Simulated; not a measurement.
# Data sheet: CeO2 (DFT)

CeO2:
```
CeO2
1.0
    0.00000     2.69929     2.69929
    2.69929     0.00000     2.69929
    2.69929     2.69929     0.00000
Ce O
1 2
Direct
  0.00000   0.00000   0.00000
  0.25000   0.25000   0.25000
  0.75000   0.75000   0.75000
```

Space group Fm-3m (No. 225), fluorite; conventional cell a = b = c = 5.399 Å, α = β = γ = 90.00°.

Method: DFT-PBEsol with PAW potentials. The cell and atoms are relaxed at this level. Other levels are named where they apply.

### Cell and energy

- Volume per atom = 13.11 Å³
- Density = 7.27 g/cm³
- Formation energy from the elements (no fitted shifts) = -3451 meV/atom

### Electronic structure

Band gap: 1.96 eV (indirect)
Valence-band maximum: on the K–Γ line, 28 % of the way from K
Conduction-band minimum: at L (4 equivalent valleys)
Smallest direct gap on the standard path: 2.05 eV
Electron effective mass: 1.3, 11, 11 mₑ (principal values)
Electron effective mass with spin–orbit coupling: 1.7, 11, 11 mₑ (principal values)
Hole effective mass: 1.1, 1.3, 1.9 mₑ (principal values)
Hole effective mass with spin–orbit coupling: 1.1, 1.3, 2.0 mₑ (principal values)
Gap with spin–orbit coupling: 1.88 eV

### Mechanics

* **Bulk modulus (Birch–Murnaghan fit)**: 191 GPa
* **Pressure derivative B′**: 4.4
* **Elastic constants (relaxed ions, GPa)**: C11 = 357, C12 = 109, C44 = 58.9
* **Mechanical stability**: stable (all eigenvalues of C positive)
* **Hill bulk and shear moduli**: 192 and 79.8 GPa
* **Young's modulus**: 210 GPa
* **Poisson's ratio**: 0.32
* **Debye temperature from the elastic constants**: 468 K

### Dielectric response

- Electronic dielectric constant ε∞ (DFPT) = 7.84
- Static dielectric constant ε0 (ions relaxed, cell fixed) = 28.6
- Born charges (a third of the trace) = Ce +5.77, O -2.88 e

### Phonons

Highest zone-centre frequency (without LO–TO term): 433 cm^-1
Zone-centre stability: no imaginary mode at Γ
Dynamical stability on the path: stable (no imaginary branch)
Zero-point energy: 55.5 meV/atom
Vibrational entropy at 300 K: 21.5 J/(K·mol of atoms)

Measured values beside these (the calculation is for a static lattice, so differences also hold thermal and zero-point effects unless the basis says static lattice):

```tsv
quantity	measured	PBEsol	basis and source
a (Å)	5.391	5.399	0 K or low temperature; 0 K; extrapolated to 0 K; as given in arXiv:2411.06536
B₀ (GPa)	220	191	room temperature; as given in High Pressure Brillouin Spectroscopy and X-ray Diffraction of Cerium Dioxide, PMC8269805
ε∞	5.31	7.84	temperature not stated; as given in Toward a consistent prediction of defect chemistry in CeO2 (PMC9835833)
C11 (GPa)	403	357	temperature not stated; as given in Atomistic and experimental study on thermal conductivity of bulk and porous cerium dioxide (PMC6474893)
C12 (GPa)	105	109	temperature not stated; as given in Atomistic and experimental study on thermal conductivity of bulk and porous cerium dioxide (PMC6474893)
C44 (GPa)	60.0	58.9	temperature not stated; as given in Atomistic and experimental study on thermal conductivity of bulk and porous cerium dioxide (PMC6474893)
ΔH_f (eV/atom)	-3.76	-3.45	room temperature; 298 K; as given in CRC Handbook of Chemistry and Physics, Standard Thermodynamic Properties of Chemical Substances
```

The cell was relaxed with PBEsol under the symmetry of its start. The run is not spin-polarised. The 4f shell is in the valence. No Hubbard U is applied. The references are the lowest solids computed at this level, not always the standard phases (solids in place of the gases). Spin–orbit coupling is left out wherever it is not named.

Potentials: the earlier of the program's two PAW sets. The files were generated under PBE; for other functionals the program regenerates the frozen cores, and for LDA and PBEsol the local potential too.
